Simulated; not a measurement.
# AlPH₄+ (quartet): correlated methods under varied settings

What do other methods and options give for AlPH₄+ (quartet) at this geometry, and how long do they take?

The runs use an electronic-structure code, Gaussian basis; the settings change from run to run.

21 further runs of the same task are left out: 1 for a known fault of the program, 7 that didn't finish, 13 set aside as unsound or not needed. Runs told in other sessions of the task aren't counted.

## 1. The system

The geometry is a PBE0/def2-TZVP stationary point (not a proven minimum) of the parent state, kept for this charge and spin.

6 atoms, charge 1, spin multiplicity 4.

Atoms are counted from 1 here; the program's logs count them from 0.

Bond lengths: Al1–P2 2.445 Å, Al1–H3 1.666 Å, Al1–H4 1.595 Å, P2–H5 1.414 Å, P2–H6 1.417 Å. Angles: P2–Al1–H3 66.0°, P2–Al1–H4 109.9°, H3–Al1–H4 114.4°, Al1–P2–H5 105.2°, Al1–P2–H6 111.3°, H5–P2–H6 96.4°.

## 2. CCSD(T) on ROHF/cc-pVDZ

Input file in.yaml:

```yaml
crystal:
  periodic: [false, false, false]
  atoms:
    - {symbol: Al, position_ang: [0.035572, -0.099368, 1.314200]}
    - {symbol: P, position_ang: [0.056378, 0.101792, -1.121922]}
    - {symbol: H, position_ang: [-1.211925, -0.903411, 0.557786]}
    - {symbol: H, position_ang: [-0.379300, 1.294008, 1.970397]}
    - {symbol: H, position_ang: [0.147375, -1.224328, -1.603666]}
    - {symbol: H, position_ang: [-1.240858, 0.365653, -1.627923]}
basis:
  gaussian: {orbitals: cc-pVDZ}
total_charge: 1
magnetization: {spin_polarized: false, initial_magnetization: 3}
hamiltonian: {pseudopotentials: {relativity: scalar}}
correlation: {method: ccsd_t, electrons: outside_noble_gas}
output: {forces: true}
```

Run with:

```bash
$ dft run in.yaml --threads 1 --pin off --events-out ev --progress --plain --max-ram 2393MiB
```

The log of the run:

```text
Functional definition: HF
  name "HF"
  cite "Fock, Z. Phys. 61, 126 (1930) doi:10.1007/BF01340294"
  parent pbe
  exchange = exact_x
  correlation = 0
545 factors; integrals over basis functions are off by at most 1.3e-3 eV
mean field evaluation 1: about -15934.2252 eV, gradient 1.3e1 eV
mean field evaluation 2: about -15934.2670 eV, gradient 1.3e1 eV
mean field evaluation 4: about -15936.0245 eV, gradient 2.2e0 eV
mean field evaluation 8: about -15936.1096 eV, gradient 5.4e-1 eV
mean field evaluation 16: about -15936.6242 eV, gradient 8.9e-3 eV
mean field evaluation 32: about -15936.1117 eV, gradient 1.3e-1 eV
mean field evaluation 64: about -15934.9543 eV, gradient 1.1e1 eV
mean field evaluation 96: about -15933.2717 eV, gradient 6.6e0 eV
mean field evaluation 128: about -15931.3174 eV, gradient 1.2e1 eV
mean field evaluation 160: about -15932.4621 eV, gradient 1.9e0 eV
mean field evaluation 192: about -15930.1538 eV, gradient 3.1e0 eV
mean field evaluation 224: about -15932.4147 eV, gradient 4.9e-3 eV
mean field -15936.62421359 eV, -585.6601376177 hartree, gradient 2.3e-6 eV, S^2 3.750000; 5 other end points of the search recorded, 0 dependent functions left out
mean field evaluation 256: about -15936.5411 eV, gradient 2.3e-1 eV
determinant -15936.62421359 eV, -585.6601376177 hartree, with singles and doubles -15941.89843618 eV, -585.8539617229 hartree
determinant -15936.25708241 eV, -585.6466457957 hartree, with singles and doubles -15941.80016814 eV, -585.8503504390 hartree
determinant -15936.11168031 eV, -585.6413023668 hartree, with singles and doubles -15941.92926238 eV, -585.8550945646 hartree
determinant -15936.62421359 eV, -585.6601376177 hartree, with singles and doubles -15941.92768338 eV, -585.8550365374 hartree
determinant -15936.25708241 eV, -585.6466457957 hartree, with singles and doubles -15941.88477880 eV, -585.8534598231 hartree
determinant -15936.11168031 eV, -585.6413023668 hartree, with singles and doubles -15941.94526858 eV, -585.8556827815 hartree
mean field evaluation 288: about -15936.1042 eV, gradient 3.3e0 eV
10 core orbitals not correlated: weight in the atoms' cores, before any rotation towards them, 1.000 or more for the frozen orbitals, at most 0.000 for the correlated occupied ones
reference -15936.11168031 eV, -585.6413023668 hartree; 7, 4 occupied and 39, 42 virtual orbitals, 545 factors
second order -4.46216528 eV of doubles, -0.24016278 eV of singles
cycle   1  -5.83358586 eV  change    2.4e-6 eV  update   1.9e-6
cycle   2  -5.83358408 eV  change    1.8e-6 eV  update   1.2e-6
perturbative correction -0.17362790 eV, -0.0063807077 hartree
the calculation of the forces begins
Total energy: -15942.11889228 eV, -585.8620633351 hartree
Relativity: scalar
Atom 0 at     0.035572    -0.099368     1.314200 Å, force     2.241405    -0.704738     0.830543 eV/Å
Atom 1 at     0.056378     0.101792    -1.121922 Å, force     0.256299     0.289487    -1.184948 eV/Å
Atom 2 at    -1.211925    -0.903411     0.557786 Å, force    -1.722478    -0.492000     0.464551 eV/Å
Atom 3 at    -0.379300     1.294008     1.970397 Å, force    -0.947724     0.779209     0.250792 eV/Å
Atom 4 at     0.147375    -1.224328    -1.603666 Å, force     0.199273    -0.182779    -0.143004 eV/Å
Atom 5 at    -1.240858     0.365653    -1.627923 Å, force    -0.026775     0.310821    -0.217933 eV/Å
Dipole moment:    -0.232211    -0.034066     0.152905 e Å
```

Wall time 12 s (1 thread of Arm Neoverse V2, shared host).

From the report: correlation -6.0072 eV; T1 0.053; largest double amplitude 0.07.

## 3. BCCD on ROHF/cc-pVDZ

Edit in.yaml of step 2 so:

```diff
@@ -13,4 +13,3 @@
 magnetization: {spin_polarized: false, initial_magnetization: 3}
-hamiltonian: {pseudopotentials: {relativity: scalar}}
-correlation: {method: ccsd_t, electrons: outside_noble_gas}
-output: {forces: true}
+correlation: {method: bccd, electrons: outside_noble_gas}
+scf: {lower_state_search: light}
```

Launched as before.

The log of the run:

```text
Functional definition: HF
  name "HF"
  cite "Fock, Z. Phys. 61, 126 (1930) doi:10.1007/BF01340294"
  parent pbe
  exchange = exact_x
  correlation = 0
545 factors; integrals over basis functions are off by at most 1.3e-3 eV
mean field evaluation 1: about -15903.6380 eV, gradient 1.3e1 eV
mean field evaluation 2: about -15903.6802 eV, gradient 1.3e1 eV
mean field evaluation 4: about -15905.4434 eV, gradient 2.2e0 eV
mean field evaluation 8: about -15905.5298 eV, gradient 5.4e-1 eV
mean field evaluation 16: about -15906.0513 eV, gradient 9.2e-3 eV
mean field evaluation 32: about -15905.5320 eV, gradient 1.3e-1 eV
mean field evaluation 64: about -15905.6651 eV, gradient 6.9e-1 eV
mean field evaluation 96: about -15902.0304 eV, gradient 2.8e0 eV
mean field evaluation 128: about -15906.0503 eV, gradient 2.5e-1 eV
mean field evaluation 160: about -15901.3280 eV, gradient 9.9e0 eV
mean field evaluation 192: about -15899.5740 eV, gradient 9.0e-1 eV
mean field evaluation 224: about -15905.5268 eV, gradient 1.8e0 eV
mean field -15906.05131000 eV, -584.5366041336 hartree, gradient 2.4e-6 eV, S^2 3.750000; 5 other end points of the search recorded, 0 dependent functions left out
mean field evaluation 256: about -15906.1735 eV, gradient 1.2e-3 eV
determinant -15906.05131000 eV, -584.5366041336 hartree, with singles and doubles -15911.31888233 eV, -584.7301838462 hartree
determinant -15905.68169546 eV, -584.5230210500 hartree, with singles and doubles -15911.21469588 eV, -584.7263550650 hartree
determinant -15905.53196297 eV, -584.5175184823 hartree, with singles and doubles -15911.34668744 eV, -584.7312056652 hartree
determinant -15906.05131000 eV, -584.5366041336 hartree, with singles and doubles -15911.34685415 eV, -584.7312117917 hartree
determinant -15905.68169546 eV, -584.5230210500 hartree, with singles and doubles -15911.30132170 eV, -584.7295385053 hartree
determinant -15905.53196297 eV, -584.5175184823 hartree, with singles and doubles -15911.36340425 eV, -584.7318199967 hartree
10 core orbitals not correlated: weight in the atoms' cores, before any rotation towards them, 1.000 or more for the frozen orbitals, at most 0.000 for the correlated occupied ones
reference -15905.53196297 eV, -584.5175184823 hartree; 7, 4 occupied and 39, 42 virtual orbitals, 545 factors
second order -4.45920994 eV of doubles, -0.23932184 eV of singles
cycle   1  -5.85133647 eV  change   -2.0e-2 eV  update   2.9e-2
cycle   2  -5.84669728 eV  change    4.6e-3 eV  update   1.0e-2
cycle   3  -5.83446915 eV  change    1.2e-2 eV  update   6.6e-3
cycle   4  -5.83338486 eV  change    1.1e-3 eV  update   4.9e-3
cycle   5  -5.83387800 eV  change   -4.9e-4 eV  update   3.7e-3
cycle   6  -5.83398317 eV  change   -1.1e-4 eV  update   2.9e-3
cycle   7  -5.83445161 eV  change   -4.7e-4 eV  update   2.5e-3
cycle   8  -5.83497132 eV  change   -5.2e-4 eV  update   2.1e-3
cycle   9  -5.83493735 eV  change    3.4e-5 eV  update   1.4e-3
cycle  10  -5.83364963 eV  change    1.3e-3 eV  update   6.9e-4
cycle  11  -5.83318813 eV  change    4.6e-4 eV  update   2.8e-4
cycle  12  -5.83325636 eV  change   -6.8e-5 eV  update   1.3e-4
cycle  13  -5.83314749 eV  change    1.1e-4 eV  update   6.1e-5
cycle  14  -5.83315929 eV  change   -1.2e-5 eV  update   3.1e-5
cycle  15  -5.83318623 eV  change   -2.7e-5 eV  update   1.4e-5
cycle  16  -5.83318954 eV  change   -3.3e-6 eV  update   6.7e-6
Total energy: -15911.36515251 eV, -584.7318842440 hartree
```

Run time: 8 s. Hardware: 1 thread of Arm Neoverse V2, shared host.

From the report: correlation -5.8332 eV; largest double amplitude 0.07.

## 4. CCSD(T) on UHF/cc-pVDZ

Edit in.yaml of step 3 so:

```diff
@@ -12,4 +12,3 @@
 total_charge: 1
-magnetization: {spin_polarized: false, initial_magnetization: 3}
-correlation: {method: bccd, electrons: outside_noble_gas}
-scf: {lower_state_search: light}
+magnetization: {spin_polarized: true, initial_magnetization: 3}
+correlation: {method: ccsd_t, electrons: valence}
```

The command is unchanged.

The log of the run:

```text
Functional definition: HF
  name "HF"
  cite "Fock, Z. Phys. 61, 126 (1930) doi:10.1007/BF01340294"
  parent pbe
  exchange = exact_x
  correlation = 0
545 factors; integrals over basis functions are off by at most 1.3e-3 eV
mean field evaluation 1: about -15903.6348 eV, gradient 1.2e1 eV
mean field evaluation 2: about -15903.6790 eV, gradient 1.2e1 eV
mean field evaluation 4: about -15905.6620 eV, gradient 2.3e0 eV
mean field evaluation 8: about -15905.9390 eV, gradient 3.8e-1 eV
mean field evaluation 16: about -15905.9616 eV, gradient 2.1e-1 eV
mean field evaluation 32: about -15905.8850 eV, gradient 3.8e-1 eV
mean field evaluation 64: about -15906.0081 eV, gradient 3.1e-1 eV
mean field evaluation 96: about -15905.9622 eV, gradient 3.9e-1 eV
mean field evaluation 128: about -15905.9152 eV, gradient 5.5e-1 eV
mean field evaluation 160: about -15905.6466 eV, gradient 1.4e0 eV
mean field evaluation 192: about -15905.9609 eV, gradient 3.5e-1 eV
mean field evaluation 224: about -15905.9622 eV, gradient 3.9e-1 eV
mean field evaluation 256: about -15905.9208 eV, gradient 5.3e-1 eV
mean field evaluation 288: about -15906.1735 eV, gradient 2.2e-3 eV
mean field evaluation 320: about -15901.4442 eV, gradient 2.4e0 eV
mean field evaluation 352: about -15901.5361 eV, gradient 2.1e0 eV
mean field -15906.17348669 eV, -584.5410940441 hartree, gradient 2.9e-6 eV, S^2 3.767192; 5 other end points of the search recorded, 0 dependent functions left out
10 core orbitals not correlated: weight in the atoms' cores, before any rotation towards them, 1.000 or more for the frozen orbitals, at most 0.000 for the correlated occupied ones
reference -15906.17348669 eV, -584.5410940441 hartree; 7, 4 occupied and 39, 42 virtual orbitals, 545 factors
second order -4.04100028 eV of doubles, -0.00000000 eV of singles
cycle   1  -4.77580115 eV  change   -7.3e-1 eV  update   7.6e-2
cycle   2  -5.09681809 eV  change   -3.2e-1 eV  update   3.7e-2
cycle   3  -5.13525981 eV  change   -3.8e-2 eV  update   2.1e-2
cycle   4  -5.14798110 eV  change   -1.3e-2 eV  update   1.4e-2
cycle   5  -5.15757131 eV  change   -9.6e-3 eV  update   1.0e-2
cycle   6  -5.16360048 eV  change   -6.0e-3 eV  update   7.6e-3
cycle   7  -5.16822013 eV  change   -4.6e-3 eV  update   6.3e-3
cycle   8  -5.17575229 eV  change   -7.5e-3 eV  update   5.2e-3
cycle   9  -5.17725487 eV  change   -1.5e-3 eV  update   3.3e-3
cycle  10  -5.18010751 eV  change   -2.9e-3 eV  update   1.8e-3
cycle  11  -5.18156670 eV  change   -1.5e-3 eV  update   9.2e-4
cycle  12  -5.18167387 eV  change   -1.1e-4 eV  update   4.2e-4
cycle  13  -5.18147540 eV  change    2.0e-4 eV  update   1.9e-4
cycle  14  -5.18132836 eV  change    1.5e-4 eV  update   7.1e-5
cycle  15  -5.18133357 eV  change   -5.2e-6 eV  update   3.1e-5
cycle  16  -5.18134844 eV  change   -1.5e-5 eV  update   1.5e-5
cycle  17  -5.18135526 eV  change   -6.8e-6 eV  update   5.6e-6
perturbative correction -0.16481910 eV, -0.0060569902 hartree
Total energy: -15911.51966105 eV, -584.7375623281 hartree
```

It took 8 s on 1 thread of Arm Neoverse V2, shared host.

From the report: ⟨S²⟩ of the determinant 3.767 (pure quartet: 3.75); correlation -5.3462 eV; T1 0.057; largest double amplitude 0.05.

## 5. CASSCF(3,5)/STO-3G

Edit in.yaml of step 4 so:

```diff
@@ -10,5 +10,5 @@
 basis:
-  gaussian: {orbitals: cc-pVDZ}
+  gaussian: {orbitals: STO-3G}
 total_charge: 1
-magnetization: {spin_polarized: true, initial_magnetization: 3}
-correlation: {method: ccsd_t, electrons: valence}
+magnetization: {spin_polarized: false, initial_magnetization: 3}
+correlation: {active_space: {window: {electrons: 3, orbitals: 5}, states: [{multiplicity: 4, weights: [0.5, 1, 0.5]}]}}
```

The command is unchanged.

The log of the run:

```text
Functional definition: HF
  name "HF"
  cite "Fock, Z. Phys. 61, 126 (1930) doi:10.1007/BF01340294"
  parent pbe
  exchange = exact_x
  correlation = 0
375 factors; integrals over basis functions are off by at most 2.7e-8 eV
mean field evaluation 1: about -15723.3185 eV, gradient 7.7e0 eV
mean field evaluation 2: about -15723.3476 eV, gradient 7.6e0 eV
mean field evaluation 4: about -15724.0940 eV, gradient 1.4e0 eV
mean field evaluation 8: about -15723.9780 eV, gradient 2.8e0 eV
mean field evaluation 16: about -15724.5495 eV, gradient 3.9e-4 eV
mean field -15724.54949161 eV, -577.8665353343 hartree, gradient 2.7e-6 eV, S^2 3.750000; 1 other end points of the search recorded, 0 dependent functions left out
reference -15724.54949161 eV, -577.8665353343 hartree; 17, 14 occupied and 5, 8 virtual orbitals, 375 factors
state -15724.48372707 eV, -577.8641185320 hartree
state -15718.22329229 eV, -577.6340517972 hartree
state -15715.37917057 eV, -577.5295322518 hartree
Total energy: -15719.07737055 eV, -577.6654385945 hartree
```

Wall time 0.37 s (1 thread of Arm Neoverse V2, shared host).

From the report: 10 determinants; active occupations (of the averaged states) 1.00, 1.00, 0.50, 0.25, 0.25.

## 6. HF (UHF)/cc-pVDZ

Edit in.yaml of step 5 so:

```diff
@@ -10,5 +10,7 @@
 basis:
-  gaussian: {orbitals: STO-3G}
+  gaussian: {orbitals: cc-pVDZ}
 total_charge: 1
-magnetization: {spin_polarized: false, initial_magnetization: 3}
-correlation: {active_space: {window: {electrons: 3, orbitals: 5}, states: [{multiplicity: 4, weights: [0.5, 1, 0.5]}]}}
+magnetization: {spin_polarized: true, initial_magnetization: 3}
+hamiltonian: {xc: hf}
+scf: {lower_state_search: full}
+output: {orbitals: {seedname: orbitals}}
```

Launched as before.

The log of the run:

```text
Functional definition: HF
  name "HF"
  cite "Fock, Z. Phys. 61, 126 (1930) doi:10.1007/BF01340294"
  parent pbe
  exchange = exact_x
  correlation = 0
545 factors; integrals over basis functions are off by at most 1.3e-3 eV
mean field evaluation 1: about -15903.6348 eV, gradient 1.2e1 eV
mean field evaluation 2: about -15903.6790 eV, gradient 1.2e1 eV
mean field evaluation 4: about -15905.6620 eV, gradient 2.3e0 eV
mean field evaluation 8: about -15905.9390 eV, gradient 3.8e-1 eV
mean field evaluation 16: about -15905.9616 eV, gradient 2.1e-1 eV
mean field evaluation 32: about -15906.1187 eV, gradient 5.3e-1 eV
mean field evaluation 64: about -15905.9634 eV, gradient 1.9e-1 eV
mean field evaluation 96: about -15905.7797 eV, gradient 1.2e0 eV
mean field evaluation 128: about -15905.9196 eV, gradient 9.2e-1 eV
mean field evaluation 160: about -15906.1735 eV, gradient 5.7e-5 eV
mean field evaluation 192: about -15906.1735 eV, gradient 3.1e-2 eV
mean field -15906.17348669 eV, -584.5410940441 hartree, gradient 1.9e-5 eV, S^2 3.767192; 6 other end points of the search recorded, 0 dependent functions left out
reference -15906.17348669 eV, -584.5410940441 hartree; 17, 14 occupied and 39, 42 virtual orbitals, 545 factors
Total energy: -15906.17348669 eV, -584.5410940441 hartree
```

Wall time 2 s (1 thread of Arm Neoverse V2, shared host).

From the report: ⟨S²⟩ of the determinant 3.767 (pure quartet: 3.75).

## 7. BCCD/cc-pVDZ

Edit in.yaml of step 6 so:

```diff
@@ -12,5 +12,5 @@
 total_charge: 1
-magnetization: {spin_polarized: true, initial_magnetization: 3}
-hamiltonian: {xc: hf}
-scf: {lower_state_search: full}
-output: {orbitals: {seedname: orbitals}}
+magnetization: {spin_polarized: false, initial_magnetization: 3}
+hamiltonian: {xc: {name: PBE0}}
+correlation: {method: bccd, electrons: outside_noble_gas}
+output: {forces: true}
```

The command is unchanged.

The log of the run:

```text
Functional definition: PBE0
  name "PBE0"
  cite "Adamo & Barone, J. Chem. Phys. 110, 6158 (1999) doi:10.1063/1.478522"
  cite "Perdew, Burke & Ernzerhof, Phys. Rev. Lett. 77, 3865 (1996) doi:10.1103/PhysRevLett.77.3865"
  parent pbe
  parameter a = 0.25
  parameter kappa = 0.804
  parameter beta = 0.06672455060314922
  exchange = (1 - a)*pbe_x(kappa = kappa, mu = beta*pi^2/3) + a*exact_x
  correlation = pbe_c(beta = beta)
545 factors; integrals over basis functions are off by at most 1.3e-3 eV
mean field evaluation 1: about -15928.0155 eV, gradient 1.9e1 eV
mean field evaluation 2: about -15928.1279 eV, gradient 1.9e1 eV
mean field evaluation 4: about -15930.2579 eV, gradient 5.7e0 eV
mean field evaluation 8: about -15930.6024 eV, gradient 1.4e0 eV
mean field evaluation 16: about -15930.6330 eV, gradient 1.8e-4 eV
mean field evaluation 32: about -15929.4533 eV, gradient 1.2e1 eV
mean field -15930.63296784 eV, -585.4399633973 hartree, gradient 2.6e-6 eV, S^2 3.750000; 3 other end points of the search recorded, 0 dependent functions left out
mean field evaluation 64: about -15906.1735 eV, gradient 1.6e-4 eV
10 core orbitals not correlated: weight in the atoms' cores, before any rotation towards them, 1.000 or more for the frozen orbitals, at most 0.000 for the correlated occupied ones
reference -15905.38835607 eV, -584.5122410262 hartree; 7, 4 occupied and 39, 42 virtual orbitals, 545 factors
second order -4.60514346 eV of doubles, -0.36284910 eV of singles
cycle   1  -5.63383827 eV  change   -6.6e-1 eV  update   7.2e-2
cycle   2  -5.84441446 eV  change   -2.1e-1 eV  update   2.7e-2
cycle   3  -5.89714752 eV  change   -5.3e-2 eV  update   1.2e-2
cycle   4  -5.89838088 eV  change   -1.2e-3 eV  update   5.9e-3
cycle   5  -5.89916811 eV  change   -7.9e-4 eV  update   4.5e-3
cycle   6  -5.90015934 eV  change   -9.9e-4 eV  update   4.0e-3
cycle   7  -5.90349370 eV  change   -3.3e-3 eV  update   3.7e-3
cycle   8  -5.90801841 eV  change   -4.5e-3 eV  update   3.0e-3
cycle   9  -5.90746304 eV  change    5.6e-4 eV  update   1.8e-3
cycle  10  -5.90586883 eV  change    1.6e-3 eV  update   9.2e-4
cycle  11  -5.90704515 eV  change   -1.2e-3 eV  update   3.2e-4
cycle  12  -5.90652823 eV  change    5.2e-4 eV  update   1.7e-4
cycle  13  -5.90697751 eV  change   -4.5e-4 eV  update   8.3e-5
cycle  14  -5.90679552 eV  change    1.8e-4 eV  update   3.9e-5
cycle  15  -5.90679106 eV  change    4.5e-6 eV  update   1.5e-5
cycle  16  -5.90679264 eV  change   -1.6e-6 eV  update   7.2e-6
cycle  17  -5.90680439 eV  change   -1.2e-5 eV  update   3.5e-6
cycle  18  -5.90679762 eV  change    6.8e-6 eV  update   1.8e-6
cycle  19  -5.90679727 eV  change    3.5e-7 eV  update   8.1e-7
cycle  20  -5.90679728 eV  change   -1.0e-8 eV  update   4.0e-7
cycle  21  -5.90679722 eV  change    5.8e-8 eV  update   2.1e-7
the calculation of the forces begins
Total energy: -15911.29515329 eV, -584.7293118203 hartree
Atom 0 at     0.035572    -0.099368     1.314200 Å, force     2.260000    -0.728750     0.836770 eV/Å
Atom 1 at     0.056378     0.101792    -1.121922 Å, force     0.261834     0.303430    -1.259618 eV/Å
Atom 2 at    -1.211925    -0.903411     0.557786 Å, force    -1.757901    -0.502412     0.508985 eV/Å
Atom 3 at    -0.379300     1.294008     1.970397 Å, force    -0.962950     0.783383     0.242223 eV/Å
Atom 4 at     0.147375    -1.224328    -1.603666 Å, force     0.200974    -0.163135    -0.128343 eV/Å
Atom 5 at    -1.240858     0.365653    -1.627923 Å, force    -0.001959     0.307482    -0.200016 eV/Å
Dipole moment:    -0.232096    -0.031151     0.160208 e Å
```

Run time: 14 s. Hardware: 1 thread of Arm Neoverse V2, shared host.

From the report: correlation -5.9068 eV; largest double amplitude 0.07.

[end of part 1 of 2]
